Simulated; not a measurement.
Re (hcp (Mg type)): measured values beside static-lattice DFT from the program (plane waves, PAW), each functional on its own relaxed cell.

Basis and source of the measured values:
- V: static lattice; 0 K; as given in K. Lejaeghere, V. Van Speybroeck, G. Van Oost et al., Critical reviews in solid state and materials sciences (2013), arXiv:1204.2733
- B₀: static lattice; 0 K; zero-point energy and finite temperature contributions removed; as given in Vázquez-Parga, Fernández-Martínez, Viñes, J. Chem. Theory Comput. (2023), doi:10.1021/acs.jctc.3c00612
- C11, C12, C13, C33, C44: temperature not stated; as given in Michael J. Mehl, Dimitrios A. Papaconstantopoulos, Physical review. B, Condensed matter (1996), arXiv:mtrl-th/9602003

```json
[
 {"quantity": "V (Å³/atom)", "measured": "14.62", "LDA": "?"},
 {"quantity": "B₀ (GPa)", "measured": "369", "LDA": "?"},
 {"quantity": "C11 (GPa)", "measured": "616", "LDA": "?"},
 {"quantity": "C12 (GPa)", "measured": "273", "LDA": "?"},
 {"quantity": "C13 (GPa)", "measured": "206", "LDA": "?"},
 {"quantity": "C33 (GPa)", "measured": "683", "LDA": "?"},
 {"quantity": "C44 (GPa)", "measured": "161", "LDA": "?"}
]
```

**Question.** Fill in the missing entries.

**Answer.** 
- V (Å³/atom), LDA: 14.33
- B₀ (GPa), LDA: 404
- C11 (GPa), LDA: 664
- C12 (GPa), LDA: 298
- C13 (GPa), LDA: 249
- C33 (GPa), LDA: 723
- C44 (GPa), LDA: 179

V and B₀ are measurements reduced to the static lattice, so their differences are errors of the calculation: LDA makes the volume too small and the bulk modulus too large.

Where the basis is not the static lattice, differences also hold thermal and zero-point effects, which the calculations leave out.

The cell was relaxed under the symmetry of its start. Named crystals with no word on spin ran without spin polarisation. Scalar-relativistic: spin–orbit coupling is off unless named, which matters more the heavier the elements.

Potentials: the earlier of the program's two PAW sets. The files were generated under PBE; for other functionals the program regenerates the frozen cores, and for LDA and PBEsol the local potential too.

The program is a plane-wave DFT code.
